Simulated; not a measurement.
# PS₂ (doublet): B2PLYP, RPA-PBE over a scan of the distance S1–P2, cc-pVDZ

Aim: run PS₂ (doublet) with these functionals over a scan of the distance S1–P2, and hold them against the top wave-function level at the same points.

Computed with an electronic-structure code, Gaussian basis. Level: cc-pVDZ, all electrons in the functionals, frozen cores in the correlation of double hybrids and RPA.

To be run: B2PLYP, RPA-PBE, at 1.528 Å; 1.681 Å; 1.911 Å; 2.066 Å; 2.294 Å; 2.632 Å; 3.112 Å; 3.474 Å; 4.117 Å; 5.270 Å; 6.428 Å.

40 further runs of the same task are left out: 4 for a known fault of the program, 30 that didn't finish, 6 set aside as unsound or not needed.

## (1) The system

The geometry derives from a PBE0/def2-TZVP stationary point (not a proven minimum). One bond is set to the value named and the two fragments are kept rigid.

3 atoms, charge 0, spin multiplicity 2.

Atoms are counted from 1 here; the program's logs count them from 0.

Bond lengths: S1–P2 1.911 Å, P2–S3 1.911 Å. Angles: S1–P2–S3 132.6°.

No dispersion term is added.

The geometry shown and the zero of energy belong to the point 1.911 Å. The yardstick, UCCSDT(Q), and other wave-function levels (R restricted, U unrestricted, valence and pair active spaces) come from earlier runs.

## (2) B2PLYP, 1.528 Å

File in.yaml:

```yaml
crystal:
  periodic: [false, false, false]
  atoms:
    - {symbol: S, position_ang: [0.000000, -0.147964, 1.517701]}
    - {symbol: P, position_ang: [0.000000, 0.465746, 0.118364]}
    - {symbol: S, position_ang: [0.000000, -0.301932, -1.632038]}
basis:
  gaussian: {orbitals: cc-pVDZ}
magnetization: {spin_polarized: true, initial_magnetization: 1}
hamiltonian: {xc: {name: B2PLYP}}
correlation: {electrons: outside_noble_gas}
```

On the command line:

```bash
$ dft run in.yaml --threads 1 --pin off --events-out ev --progress --plain --max-ram 2393MiB
```

Output:

```text
Functional definition: B2PLYP
  name "B2PLYP"
  cite "Grimme, J. Chem. Phys. 124, 034108 (2006) doi:10.1063/1.2148954"
  cite "Becke, Phys. Rev. A 38, 3098 (1988) doi:10.1103/PhysRevA.38.3098"
  cite "Lee, Yang & Parr, Phys. Rev. B 37, 785 (1988) doi:10.1103/PhysRevB.37.785"
  parameter a = 0.53
  parameter c = 0.27
  exchange = (1 - a)*b88_x + a*exact_x
  correlation = (1 - c)*lyp_c + c*(mp2_os + mp2_ss)
576 factors; integrals over basis functions are off by at most 9.8e-4 eV
mean field evaluation 1: about -30938.7144 eV, gradient 1.1e1 eV
mean field evaluation 2: about -30939.1519 eV, gradient 1.1e1 eV
mean field evaluation 4: about -30939.9644 eV, gradient 1.9e0 eV
mean field evaluation 8: about -30939.9983 eV, gradient 8.5e-2 eV
mean field evaluation 16: about -30939.9985 eV, gradient 1.4e-3 eV
mean field -30939.99845066 eV, -1137.0239711774 hartree, gradient 2.0e-6 eV, S^2 0.760359; 0 other end points of the search recorded, 0 dependent functions left out
15 core orbitals not correlated: weight in the atoms' cores, before any rotation towards them, 1.000 or more for the frozen orbitals, at most 0.000 for the correlated occupied ones
reference -30939.99857638 eV, -1137.0239757977 hartree; 9, 8 occupied and 30, 31 virtual orbitals, 576 factors
second order -11.92758779 eV of doubles, -0.00000000 eV of singles
Total energy: -30943.21902508 eV, -1137.1423251047 hartree
```

Wall time 3.6 s (1 thread of Arm Neoverse V1, shared host).

From the report: ⟨S²⟩ of the determinant 0.760 (pure doublet: 0.75).

## (3) B2PLYP, 1.681 Å

File in.yaml:

```yaml
crystal:
  periodic: [false, false, false]
  atoms:
    - {symbol: S, position_ang: [0.000000, -0.188697, 1.610577]}
    - {symbol: P, position_ang: [0.000000, 0.486465, 0.071123]}
    - {symbol: S, position_ang: [0.000000, -0.281213, -1.679279]}
basis:
  gaussian: {orbitals: cc-pVDZ}
magnetization: {spin_polarized: true, initial_magnetization: 1}
hamiltonian: {xc: {name: B2PLYP}}
correlation: {electrons: outside_noble_gas}
```

The command is unchanged.

Output, cut to the lines that bear on the results:

```text
Functional definition: B2PLYP
  name "B2PLYP"
  cite "Grimme, J. Chem. Phys. 124, 034108 (2006) doi:10.1063/1.2148954"
  cite "Becke, Phys. Rev. A 38, 3098 (1988) doi:10.1103/PhysRevA.38.3098"
  cite "Lee, Yang & Parr, Phys. Rev. B 37, 785 (1988) doi:10.1103/PhysRevB.37.785"
[...]
576 factors; integrals over basis functions are off by at most 1.0e-3 eV
[...]
mean field -30943.52857514 eV, -1137.1537008595 hartree, gradient 5.8e-6 eV, S^2 0.761157; 0 other end points of the search recorded, 0 dependent functions left out
15 core orbitals not correlated: weight in the atoms' cores, before any rotation towards them, 1.000 or more for the frozen orbitals, at most 0.000 for the correlated occupied ones
reference -30943.52870188 eV, -1137.1537055169 hartree; 9, 8 occupied and 30, 31 virtual orbitals, 576 factors
second order -12.30689175 eV of doubles, -0.00000000 eV of singles
Total energy: -30946.85156265 eV, -1137.2758183980 hartree
```

Wall time 3.9 s (1 thread of Arm Neoverse V1, shared host).

From the report: ⟨S²⟩ of the determinant 0.761 (pure doublet: 0.75).

## (4) B2PLYP, 1.911 Å

File in.yaml:

```yaml
crystal:
  periodic: [false, false, false]
  atoms:
    - {symbol: S, position_ang: [0.000000, -0.250020, 1.750402]}
    - {symbol: P, position_ang: [0.000000, 0.517658, 0.000000]}
    - {symbol: S, position_ang: [0.000000, -0.250020, -1.750402]}
basis:
  gaussian: {orbitals: cc-pVDZ}
magnetization: {spin_polarized: true, initial_magnetization: 1}
hamiltonian: {xc: {name: B2PLYP}}
correlation: {electrons: outside_noble_gas}
```

The command is unchanged.

Output, cut to the lines that bear on the results:

```text
Functional definition: B2PLYP
  name "B2PLYP"
  cite "Grimme, J. Chem. Phys. 124, 034108 (2006) doi:10.1063/1.2148954"
  cite "Becke, Phys. Rev. A 38, 3098 (1988) doi:10.1103/PhysRevA.38.3098"
  cite "Lee, Yang & Parr, Phys. Rev. B 37, 785 (1988) doi:10.1103/PhysRevB.37.785"
[...]
580 factors; integrals over basis functions are off by at most 7.7e-4 eV
[...]
mean field -30944.93967282 eV, -1137.2055577425 hartree, gradient 7.3e-6 eV, S^2 0.763606; 6 other end points of the search recorded, 0 dependent functions left out
15 core orbitals not correlated: weight in the atoms' cores, before any rotation towards them, 1.000 or more for the frozen orbitals, at most 0.000 for the correlated occupied ones
reference -30944.93980147 eV, -1137.2055624703 hartree; 9, 8 occupied and 30, 31 virtual orbitals, 580 factors
second order -12.90915839 eV of doubles, -0.00000000 eV of singles
Total energy: -30948.42527423 eV, -1137.3336512319 hartree
```

It took 5 s on 1 thread of Arm Neoverse V1, shared host.

From the report: ⟨S²⟩ of the determinant 0.764 (pure doublet: 0.75).

## (5) B2PLYP, 2.066 Å

File in.yaml:

```yaml
crystal:
  periodic: [false, false, false]
  atoms:
    - {symbol: S, position_ang: [0.000000, -0.291194, 1.844282]}
    - {symbol: P, position_ang: [0.000000, 0.538601, -0.047753]}
    - {symbol: S, position_ang: [0.000000, -0.229077, -1.798155]}
basis:
  gaussian: {orbitals: cc-pVDZ}
magnetization: {spin_polarized: true, initial_magnetization: 1}
hamiltonian: {xc: {name: B2PLYP}}
correlation: {electrons: outside_noble_gas}
```

Launched as before.

Output, cut to the lines that bear on the results:

```text
Functional definition: B2PLYP
  name "B2PLYP"
  cite "Grimme, J. Chem. Phys. 124, 034108 (2006) doi:10.1063/1.2148954"
  cite "Becke, Phys. Rev. A 38, 3098 (1988) doi:10.1103/PhysRevA.38.3098"
  cite "Lee, Yang & Parr, Phys. Rev. B 37, 785 (1988) doi:10.1103/PhysRevB.37.785"
[...]
578 factors; integrals over basis functions are off by at most 9.9e-4 eV
[...]
mean field -30944.77033600 eV, -1137.1993347294 hartree, gradient 5.1e-6 eV, S^2 0.769791; 6 other end points of the search recorded, 0 dependent functions left out
15 core orbitals not correlated: weight in the atoms' cores, before any rotation towards them, 1.000 or more for the frozen orbitals, at most 0.000 for the correlated occupied ones
reference -30944.77046579 eV, -1137.1993394992 hartree; 9, 8 occupied and 30, 31 virtual orbitals, 578 factors
second order -13.19905225 eV of doubles, -0.00000000 eV of singles
Total energy: -30948.33420990 eV, -1137.3303046795 hartree
```

Wall time 8 s (1 thread of Arm Neoverse V1, shared host).

From the report: ⟨S²⟩ of the determinant 0.770 (pure doublet: 0.75).

From 1.911 Å: +8.8 kJ/mol.

## (6) B2PLYP, 2.294 Å

File in.yaml:

```yaml
crystal:
  periodic: [false, false, false]
  atoms:
    - {symbol: S, position_ang: [0.000000, -0.351893, 1.982685]}
    - {symbol: P, position_ang: [0.000000, 0.569476, -0.118152]}
    - {symbol: S, position_ang: [0.000000, -0.198202, -1.868554]}
basis:
  gaussian: {orbitals: cc-pVDZ}
magnetization: {spin_polarized: true, initial_magnetization: 1}
hamiltonian: {xc: {name: B2PLYP}}
correlation: {electrons: outside_noble_gas}
```

Same command.

Output, cut to the lines that bear on the results:

```text
Functional definition: B2PLYP
  name "B2PLYP"
  cite "Grimme, J. Chem. Phys. 124, 034108 (2006) doi:10.1063/1.2148954"
  cite "Becke, Phys. Rev. A 38, 3098 (1988) doi:10.1103/PhysRevA.38.3098"
  cite "Lee, Yang & Parr, Phys. Rev. B 37, 785 (1988) doi:10.1103/PhysRevB.37.785"
[...]
579 factors; integrals over basis functions are off by at most 9.2e-4 eV
[...]
mean field -30944.20297384 eV, -1137.1784845545 hartree, gradient 7.3e-6 eV, S^2 0.765074; 6 other end points of the search recorded, 0 dependent functions left out
15 core orbitals not correlated: weight in the atoms' cores, before any rotation towards them, 1.000 or more for the frozen orbitals, at most 0.000 for the correlated occupied ones
reference -30944.20310552 eV, -1137.1784893935 hartree; 9, 8 occupied and 30, 31 virtual orbitals, 579 factors
second order -12.81087373 eV of doubles, -0.00000000 eV of singles
Total energy: -30947.66204142 eV, -1137.3056029436 hartree
```

It took 8.5 s on 1 thread of Arm Neoverse V1, shared host.

From the report: ⟨S²⟩ of the determinant 0.765 (pure doublet: 0.75).

From 1.911 Å: +73.6 kJ/mol.

## (7) B2PLYP, 2.632 Å

File in.yaml:

```yaml
crystal:
  periodic: [false, false, false]
  atoms:
    - {symbol: S, position_ang: [0.000000, -0.441878, 2.187860]}
    - {symbol: P, position_ang: [0.000000, 0.615247, -0.222516]}
    - {symbol: S, position_ang: [0.000000, -0.152431, -1.972918]}
basis:
  gaussian: {orbitals: cc-pVDZ}
magnetization: {spin_polarized: true, initial_magnetization: 1}
hamiltonian: {xc: {name: B2PLYP}}
correlation: {electrons: outside_noble_gas}
```

The command is unchanged.

Output, cut to the lines that bear on the results:

```text
Functional definition: B2PLYP
  name "B2PLYP"
  cite "Grimme, J. Chem. Phys. 124, 034108 (2006) doi:10.1063/1.2148954"
  cite "Becke, Phys. Rev. A 38, 3098 (1988) doi:10.1103/PhysRevA.38.3098"
  cite "Lee, Yang & Parr, Phys. Rev. B 37, 785 (1988) doi:10.1103/PhysRevB.37.785"
[...]
580 factors; integrals over basis functions are off by at most 8.5e-4 eV
[...]
mean field -30943.51572479 eV, -1137.1532286176 hartree, gradient 2.8e-6 eV, S^2 0.891783; 8 other end points of the search recorded, 0 dependent functions left out
15 core orbitals not correlated: weight in the atoms' cores, before any rotation towards them, 1.000 or more for the frozen orbitals, at most 0.000 for the correlated occupied ones
reference -30943.51585869 eV, -1137.1532335386 hartree; 9, 8 occupied and 30, 31 virtual orbitals, 580 factors
second order -12.49769779 eV of doubles, -0.00000000 eV of singles
Total energy: -30946.89023710 eV, -1137.2772396577 hartree
```

It took 13 s on 1 thread of Arm Neoverse V1, shared host.

From the report: ⟨S²⟩ of the determinant 0.892 (pure doublet: 0.75).

From 1.911 Å: +148.1 kJ/mol.

## (8) B2PLYP, 3.112 Å

File in.yaml:

```yaml
crystal:
  periodic: [false, false, false]
  atoms:
    - {symbol: S, position_ang: [0.000000, -0.569666, 2.479234]}
    - {symbol: P, position_ang: [0.000000, 0.680247, -0.370724]}
    - {symbol: S, position_ang: [0.000000, -0.087431, -2.121126]}
basis:
  gaussian: {orbitals: cc-pVDZ}
magnetization: {spin_polarized: true, initial_magnetization: 1}
hamiltonian: {xc: {name: B2PLYP}}
correlation: {electrons: outside_noble_gas}
```

Launched as before.

Output, cut to the lines that bear on the results:

```text
Functional definition: B2PLYP
  name "B2PLYP"
  cite "Grimme, J. Chem. Phys. 124, 034108 (2006) doi:10.1063/1.2148954"
  cite "Becke, Phys. Rev. A 38, 3098 (1988) doi:10.1103/PhysRevA.38.3098"
  cite "Lee, Yang & Parr, Phys. Rev. B 37, 785 (1988) doi:10.1103/PhysRevB.37.785"
[...]
581 factors; integrals over basis functions are off by at most 8.8e-4 eV
[...]
mean field -30943.01119112 eV, -1137.1346873472 hartree, gradient 2.9e-8 eV, S^2 1.469819; 12 other end points of the search recorded, 0 dependent functions left out
15 core orbitals not correlated: weight in the atoms' cores, before any rotation towards them, 1.000 or more for the frozen orbitals, at most 0.000 for the correlated occupied ones
reference -30943.01133091 eV, -1137.1346924844 hartree; 9, 8 occupied and 30, 31 virtual orbitals, 581 factors
second order -11.36781035 eV of doubles, -0.00000000 eV of singles
Total energy: -30946.08063970 eV, -1137.2474875021 hartree
```

Wall time 27 s (1 thread of Arm Neoverse V1, shared host).

From the report: ⟨S²⟩ of the determinant 1.470 (pure doublet: 0.75). The determinant is far from a pure spin state, so its energy mixes those of several spin states (harmless only where they are near-degenerate, as at dissociation).

From 1.911 Å: +226.2 kJ/mol.

## (9) B2PLYP, 3.474 Å

File in.yaml:

```yaml
crystal:
  periodic: [false, false, false]
  atoms:
    - {symbol: S, position_ang: [0.000000, -0.666040, 2.698978]}
    - {symbol: P, position_ang: [0.000000, 0.729268, -0.482498]}
    - {symbol: S, position_ang: [0.000000, -0.038410, -2.232900]}
basis:
  gaussian: {orbitals: cc-pVDZ}
magnetization: {spin_polarized: true, initial_magnetization: 1}
hamiltonian: {xc: {name: B2PLYP}}
correlation: {electrons: outside_noble_gas}
```

Launched as before.

Output, cut to the lines that bear on the results:

```text
Functional definition: B2PLYP
  name "B2PLYP"
  cite "Grimme, J. Chem. Phys. 124, 034108 (2006) doi:10.1063/1.2148954"
  cite "Becke, Phys. Rev. A 38, 3098 (1988) doi:10.1103/PhysRevA.38.3098"
  cite "Lee, Yang & Parr, Phys. Rev. B 37, 785 (1988) doi:10.1103/PhysRevB.37.785"
[...]
582 factors; integrals over basis functions are off by at most 8.8e-4 eV
[...]
mean field -30942.86715598 eV, -1137.1293941535 hartree, gradient 7.1e-9 eV, S^2 1.637456; 10 other end points of the search recorded, 0 dependent functions left out
15 core orbitals not correlated: weight in the atoms' cores, before any rotation towards them, 1.000 or more for the frozen orbitals, at most 0.000 for the correlated occupied ones
reference -30942.86730126 eV, -1137.1293994926 hartree; 9, 8 occupied and 30, 31 virtual orbitals, 582 factors
second order -11.05171169 eV of doubles, -0.00000000 eV of singles
Total energy: -30945.85126342 eV, -1137.2390580793 hartree
```

It took 25 s on 1 thread of Arm Neoverse V1, shared host.

From the report: ⟨S²⟩ of the determinant 1.637 (pure doublet: 0.75). The determinant is far from a pure spin state, so its energy mixes those of several spin states (harmless only where they are near-degenerate, as at dissociation).

From 1.911 Å: +248.4 kJ/mol.

## (10) B2PLYP, 4.117 Å

File in.yaml:

```yaml
crystal:
  periodic: [false, false, false]
  atoms:
    - {symbol: S, position_ang: [0.000000, -0.837223, 3.089297]}
    - {symbol: P, position_ang: [0.000000, 0.816341, -0.681036]}
    - {symbol: S, position_ang: [0.000000, 0.048663, -2.431438]}
basis:
  gaussian: {orbitals: cc-pVDZ}
magnetization: {spin_polarized: true, initial_magnetization: 1}
hamiltonian: {xc: {name: B2PLYP}}
correlation: {electrons: outside_noble_gas}
```

The command is unchanged.

Output, cut to the lines that bear on the results:

```text
Functional definition: B2PLYP
  name "B2PLYP"
  cite "Grimme, J. Chem. Phys. 124, 034108 (2006) doi:10.1063/1.2148954"
  cite "Becke, Phys. Rev. A 38, 3098 (1988) doi:10.1103/PhysRevA.38.3098"
  cite "Lee, Yang & Parr, Phys. Rev. B 37, 785 (1988) doi:10.1103/PhysRevB.37.785"
[...]
581 factors; integrals over basis functions are off by at most 8.9e-4 eV
[...]
mean field -30942.76466344 eV, -1137.1256276223 hartree, gradient 4.9e-11 eV, S^2 1.739560; 10 other end points of the search recorded, 0 dependent functions left out
15 core orbitals not correlated: weight in the atoms' cores, before any rotation towards them, 1.000 or more for the frozen orbitals, at most 0.000 for the correlated occupied ones
reference -30942.76481661 eV, -1137.1256332511 hartree; 9, 8 occupied and 30, 31 virtual orbitals, 581 factors
second order -10.84242693 eV of doubles, -0.00000000 eV of singles
Total energy: -30945.69227188 eV, -1137.2332152481 hartree
```

Run time: 42 s. Hardware: 1 thread of Arm Neoverse V1, shared host.

From the report: ⟨S²⟩ of the determinant 1.740 (pure doublet: 0.75). The determinant is far from a pure spin state, so its energy mixes those of several spin states (harmless only where they are near-degenerate, as at dissociation).

From 1.911 Å: +263.7 kJ/mol.

## (11) B2PLYP, 5.270 Å

File in.yaml:

```yaml
crystal:
  periodic: [false, false, false]
  atoms:
    - {symbol: S, position_ang: [0.000000, -1.144181, 3.789201]}
    - {symbol: P, position_ang: [0.000000, 0.972477, -1.037046]}
    - {symbol: S, position_ang: [0.000000, 0.204799, -2.787448]}
basis:
  gaussian: {orbitals: cc-pVDZ}
magnetization: {spin_polarized: true, initial_magnetization: 1}
hamiltonian: {xc: {name: B2PLYP}}
correlation: {electrons: outside_noble_gas}
```

Same command.

Output, cut to the lines that bear on the results:

```text
Functional definition: B2PLYP
  name "B2PLYP"
  cite "Grimme, J. Chem. Phys. 124, 034108 (2006) doi:10.1063/1.2148954"
  cite "Becke, Phys. Rev. A 38, 3098 (1988) doi:10.1103/PhysRevA.38.3098"
  cite "Lee, Yang & Parr, Phys. Rev. B 37, 785 (1988) doi:10.1103/PhysRevB.37.785"
[...]
578 factors; integrals over basis functions are off by at most 8.9e-4 eV
[...]
mean field -30942.73716832 eV, -1137.1246171951 hartree, gradient 3.1e-10 eV, S^2 1.764628; 11 other end points of the search recorded, 0 dependent functions left out
15 core orbitals not correlated: weight in the atoms' cores, before any rotation towards them, 1.000 or more for the frozen orbitals, at most 0.000 for the correlated occupied ones
reference -30942.73734027 eV, -1137.1246235141 hartree; 9, 8 occupied and 30, 31 virtual orbitals, 578 factors
second order -10.77031687 eV of doubles, -0.00000000 eV of singles
Total energy: -30945.64532582 eV, -1137.2314900122 hartree
```

Run time: 40 s. Hardware: 1 thread of Arm Neoverse V1, shared host.

From the report: ⟨S²⟩ of the determinant 1.765 (pure doublet: 0.75). The determinant is far from a pure spin state, so its energy mixes those of several spin states (harmless only where they are near-degenerate, as at dissociation).

From 1.911 Å: +268.2 kJ/mol.

## (12) B2PLYP, 6.428 Å

File in.yaml:

```yaml
crystal:
  periodic: [false, false, false]
  atoms:
    - {symbol: S, position_ang: [0.000000, -1.452471, 4.492139]}
    - {symbol: P, position_ang: [0.000000, 1.129290, -1.394599]}
    - {symbol: S, position_ang: [0.000000, 0.361612, -3.145001]}
basis:
  gaussian: {orbitals: cc-pVDZ}
magnetization: {spin_polarized: true, initial_magnetization: 1}
hamiltonian: {xc: {name: B2PLYP}}
correlation: {electrons: outside_noble_gas}
```

Launched as before.

Output, cut to the lines that bear on the results:

```text
Functional definition: B2PLYP
  name "B2PLYP"
  cite "Grimme, J. Chem. Phys. 124, 034108 (2006) doi:10.1063/1.2148954"
  cite "Becke, Phys. Rev. A 38, 3098 (1988) doi:10.1103/PhysRevA.38.3098"
  cite "Lee, Yang & Parr, Phys. Rev. B 37, 785 (1988) doi:10.1103/PhysRevB.37.785"
[...]
578 factors; integrals over basis functions are off by at most 8.9e-4 eV
[...]
mean field -30942.73255572 eV, -1137.1244476853 hartree, gradient 1.1e-6 eV, S^2 1.764721; 10 other end points of the search recorded, 0 dependent functions left out
15 core orbitals not correlated: weight in the atoms' cores, before any rotation towards them, 1.000 or more for the frozen orbitals, at most 0.000 for the correlated occupied ones
reference -30942.73273859 eV, -1137.1244544056 hartree; 9, 8 occupied and 30, 31 virtual orbitals, 578 factors
second order -10.76943504 eV of doubles, -0.00000000 eV of singles
Total energy: -30945.64048605 eV, -1137.2313121539 hartree
```

It took 37 s on 1 thread of Arm Neoverse V1, shared host.

From the report: ⟨S²⟩ of the determinant 1.765 (pure doublet: 0.75). The determinant is far from a pure spin state, so its energy mixes those of several spin states (harmless only where they are near-degenerate, as at dissociation).

From 1.911 Å: +268.7 kJ/mol.

## (13) RPA-PBE, 1.528 Å

File in.yaml:

```yaml
crystal:
  periodic: [false, false, false]
  atoms:
    - {symbol: S, position_ang: [0.000000, -0.147964, 1.517701]}
    - {symbol: P, position_ang: [0.000000, 0.465746, 0.118364]}
    - {symbol: S, position_ang: [0.000000, -0.301932, -1.632038]}
basis:
  gaussian: {orbitals: cc-pVDZ}
magnetization: {spin_polarized: true, initial_magnetization: 1}
hamiltonian: {xc: {name: PBE}}
correlation: {method: rpa, electrons: outside_noble_gas}
```

The command is unchanged.

Output, cut to the lines that bear on the results:

```text
Functional definition: PBE
  name "PBE"
  cite "Perdew, Burke & Ernzerhof, Phys. Rev. Lett. 77, 3865 (1996) doi:10.1103/PhysRevLett.77.3865"
  parent pbe
[...]
576 factors; integrals over basis functions are off by at most 9.8e-4 eV
[...]
mean field -30940.98611855 eV, -1137.0602673029 hartree, gradient 4.9e-6 eV, S^2 0.752273; 0 other end points of the search recorded, 0 dependent functions left out
15 core orbitals not correlated: weight in the atoms' cores, before any rotation towards them, 1.000 or more for the frozen orbitals, at most 0.000 for the correlated occupied ones
reference -30901.02428246 eV, -1135.5916969139 hartree; 9, 8 occupied and 30, 31 virtual orbitals, 576 factors
Total energy: -30916.35795342 eV, -1136.1551989283 hartree
```

Run time: 2.3 s. Hardware: 1 thread of Arm Neoverse V1, shared host.

From the report: ⟨S²⟩ of the determinant 0.752 (pure doublet: 0.75).

(Part 1 of 2 ends here.)
